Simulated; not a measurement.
# AlBH (doublet): correlated methods under varied settings at scale of all distances = 1.732

What do other methods and options give for AlBH (doublet) at this geometry, and how long do they take?

Method: the settings change from run to run; program: unnamed code, Gaussian basis.

16 further runs of the same task are left out: 1 for a known fault of the program, 12 that didn't finish, 3 set aside as unsound or not needed.

## (1) The system

The geometry derives from a PBE0/def2-TZVP stationary point (not a proven minimum). All distances are scaled together.

3 atoms, charge 0, spin multiplicity 2.

Atoms are counted from 1 here; the program's logs count them from 0.

No contacts short enough for the rule that draws bonds.

## (2) BCCD(T) on ROHF/6-31G

File in.yaml:

```yaml
crystal:
  periodic: [false, false, false]
  atoms:
    - {symbol: B, position_ang: [0.000000, -0.240400, 2.625577]}
    - {symbol: Al, position_ang: [0.000000, 0.167668, -0.947970]}
    - {symbol: H, position_ang: [0.000000, -1.909814, -2.785309]}
basis:
  gaussian: {orbitals: 6-31G}
magnetization: {spin_polarized: false, initial_magnetization: 1}
correlation: {method: bccd_t, electrons: outside_noble_gas}
accuracy: high
output: {forces: true}
```

Started as:

```console
$ dft run in.yaml --threads 1 --pin off --events-out ev --progress --plain --max-ram 2393MiB
```

Standard output (excerpt; [...] marks lines left out):

```text
Functional definition: HF
  name "HF"
  cite "Fock, Z. Phys. 61, 126 (1930) doi:10.1007/BF01340294"
  parent pbe
[...]
511 factors; integrals over basis functions are off by at most 3.2e-9 eV
[...]
mean field -7262.05119655 eV, -266.8754590780 hartree, gradient 4.9e-8 eV, S^2 0.750000; 14 other end points of the search recorded, 0 dependent functions left out
[...]
determinant -7262.05119655 eV, -266.8754590780 hartree, with singles and doubles -7265.08511401 eV, -266.9869534885 hartree
determinant -7261.97484156 eV, -266.8726530838 hartree, with singles and doubles -7265.00422395 eV, -266.9839808336 hartree
determinant -7261.92310716 eV, -266.8707518798 hartree, with singles and doubles -7264.93994113 eV, -266.9816184832 hartree
determinant -7259.54169408 eV, -266.7832365633 hartree, with singles and doubles -7263.85927196 eV, -266.9419046237 hartree
determinant -7258.68788185 eV, -266.7518595428 hartree, with singles and doubles -7262.73219857 eV, -266.9004854408 hartree
determinant -7262.05119655 eV, -266.8754590780 hartree, with singles and doubles -7265.08387409 eV, -266.9869079221 hartree
determinant -7261.97484156 eV, -266.8726530838 hartree, with singles and doubles -7265.00173655 eV, -266.9838894233 hartree
determinant -7261.92310716 eV, -266.8707518798 hartree, with singles and doubles -7264.93762002 eV, -266.9815331842 hartree
[...]
determinant -7261.79347355 eV, -266.8659879324 hartree, with singles and doubles -7265.08260363 eV, -266.9868612335 hartree
determinant -7261.79347355 eV, -266.8659879324 hartree, with singles and doubles -7265.08271795 eV, -266.9868654346 hartree
unrestricted determinant -7262.42857273 eV, -266.8893273968 hartree, S^2 1.3915
6 core orbitals not correlated: weight in the atoms' cores, before any rotation towards them, 1.000 or more for the frozen orbitals, at most 0.000 for the correlated occupied ones
reference -7262.05119655 eV, -266.8754590780 hartree; 4, 3 occupied and 14, 15 virtual orbitals, 511 factors
second order -1.72106184 eV of doubles, -0.00390158 eV of singles
cycle   1  -3.04426099 eV  change   -1.2e-2 eV  update   2.7e-2
[...]
cycle  48  -3.03011267 eV  change  -9.5e-13 eV  update  8.7e-10
perturbative correction -0.04303295 eV, -0.0015814317 hartree
[...]
Total energy: -7265.12434216 eV, -266.9883950963 hartree
Atom 0 at     0.000000    -0.240400     2.625577 Å, force     0.000000    -0.021566    -0.138167 eV/Å
Atom 1 at     0.000000     0.167668    -0.947970 Å, force    -0.000000    -0.955229    -0.789952 eV/Å
Atom 2 at     0.000000    -1.909814    -2.785309 Å, force     0.000000     0.976794     0.928119 eV/Å
Dipole moment:    -0.000000     0.375060     0.531648 e Å
```

Wall time 4.4 s (1 thread of Arm Neoverse V1, shared host).

From the report: correlation -3.0731 eV; largest double amplitude 0.16.

## (3) BCCD/6-31G

Changes to in.yaml since step 2:

```diff
@@ -9,4 +9,3 @@
 magnetization: {spin_polarized: false, initial_magnetization: 1}
-correlation: {method: bccd_t, electrons: outside_noble_gas}
-accuracy: high
-output: {forces: true}
+hamiltonian: {xc: {name: r2SCAN}}
+correlation: {method: bccd, electrons: valence}
```

Same command.

Standard output (excerpt; [...] marks lines left out):

```text
Functional definition: r2SCAN
  name "r2SCAN"
  cite "Furness, Kaplan, Ning, Perdew & Sun, J. Phys. Chem. Lett. 11, 8208 (2020) doi:10.1021/acs.jpclett.0c02405"
  cite "Furness, Kaplan, Ning, Perdew & Sun, J. Phys. Chem. Lett. 11, 9248 (2020) doi:10.1021/acs.jpclett.0c03077"
  parent r2scan
[...]
296 factors; integrals over basis functions are off by at most 2.1e-4 eV
[...]
mean field -7278.70508349 eV, -267.4874781348 hartree, gradient 4.0e-6 eV, S^2 0.750000; 11 other end points of the search recorded, 0 dependent functions left out
[...]
unrestricted determinant -7262.41405703 eV, -266.8887939548 hartree, S^2 1.3648
6 core orbitals not correlated: weight in the atoms' cores, before any rotation towards them, 1.000 or more for the frozen orbitals, at most 0.000 for the correlated occupied ones
reference -7261.42226843 eV, -266.8523463961 hartree; 4, 3 occupied and 14, 15 virtual orbitals, 296 factors
second order -2.07734933 eV of doubles, -0.37366654 eV of singles
cycle   1  -3.03178401 eV  change   -5.8e-1 eV  update   1.4e-1
[...]
cycle  32  -3.62336417 eV  change    3.2e-6 eV  update   8.0e-6
Total energy: -7265.04563260 eV, -266.9855025732 hartree
```

It took 12 s on 1 thread of Arm Neoverse V1, shared host.

From the report: correlation -3.6234 eV; largest double amplitude 0.16.

## (4) CCSD on ROHF/6-31++G**

Changes to in.yaml since step 3:

```diff
@@ -7,5 +7,5 @@
 basis:
-  gaussian: {orbitals: 6-31G}
+  gaussian: {orbitals: "6-31++G**"}
 magnetization: {spin_polarized: false, initial_magnetization: 1}
-hamiltonian: {xc: {name: r2SCAN}}
-correlation: {method: bccd, electrons: valence}
+correlation: {method: ccsd, electrons: valence}
+accuracy: high
```

Same command.

Standard output (excerpt; [...] marks lines left out):

```text
Functional definition: HF
  name "HF"
  cite "Fock, Z. Phys. 61, 126 (1930) doi:10.1007/BF01340294"
  parent pbe
[...]
831 factors; integrals over basis functions are off by at most 3.6e-9 eV
[...]
mean field -7262.35960394 eV, -266.8867928406 hartree, gradient 4.2e-8 eV, S^2 0.750000; 18 other end points of the search recorded, 0 dependent functions left out
[...]
determinant -7262.35960394 eV, -266.8867928406 hartree, with singles and doubles -7266.20530187 eV, -267.0281196329 hartree
determinant -7262.30181618 eV, -266.8846691797 hartree, with singles and doubles -7266.15347302 eV, -267.0262149577 hartree
determinant -7262.25917888 eV, -266.8831022877 hartree, with singles and doubles -7266.09822539 eV, -267.0241846447 hartree
determinant -7261.15305950 eV, -266.8424531503 hartree, with singles and doubles -7265.32720049 eV, -266.9958500024 hartree
[...]
determinant -7262.25917888 eV, -266.8831022877 hartree, with singles and doubles -7266.05470060 eV, -267.0225851383 hartree
determinant -7262.09314180 eV, -266.8770005378 hartree, with singles and doubles -7266.15540636 eV, -267.0262860067 hartree
determinant -7262.09314180 eV, -266.8770005378 hartree, with singles and doubles -7266.15558736 eV, -267.0262926584 hartree
unrestricted determinant -7262.70632970 eV, -266.8995347773 hartree, S^2 1.3635
6 core orbitals not correlated: weight in the atoms' cores, before any rotation towards them, 1.000 or more for the frozen orbitals, at most 0.000 for the correlated occupied ones
reference -7262.35960394 eV, -266.8867928406 hartree; 4, 3 occupied and 38, 39 virtual orbitals, 831 factors
second order -2.47364146 eV of doubles, -0.04996643 eV of singles
cycle   1  -3.80282990 eV  change   -2.5e-6 eV  update   5.3e-6
[...]
cycle  34  -3.80283131 eV  change  -1.9e-10 eV  update  6.6e-10
Total energy: -7266.16243525 eV, -267.0265443135 hartree
```

Run time: 16 s. Hardware: 1 thread of Arm Neoverse V1, shared host.

From the report: correlation -3.8028 eV; T1 0.046; largest double amplitude 0.08.

## (5) All runs side by side

Where basis and cores are those of an earlier FCI/6-31G run (-7265.1606 eV), and the state is the same kind, the miss against it is given.

| level | correlated | functions | energy (eV) | from FCI (meV) | time |
| --- | --- | --- | --- | --- | --- |
| BCCD(T) on ROHF/6-31G | outside noble gas | 24 | -7265.1243 | 36.3 | 4.4 s |
| BCCD/6-31G (on r2SCAN orbitals) | valence | 24 | -7265.0456 | 115.0 | 12 s |
| CCSD on ROHF/6-31++G** | valence | 48 | -7266.1624 |  | 16 s |

## (6) Outcome

| quantity | value |
| --- | --- |
| runs | 3 |
| quickest | BCCD(T) on ROHF/6-31G, 4.4 s |
| slowest | CCSD on ROHF/6-31++G**, 16 s |

In words: Total energies in different bases, with other cores or another treatment of relativity can't be set against each other. CCSD on ROHF/6-31++G** took 4 times as long as BCCD(T) on ROHF/6-31G; the jobs differ in more than the method. Among the correlated runs with a miss given, it spans +36 to +115 meV. Cores frozen from Kohn-Sham orbitals shift the total energy.
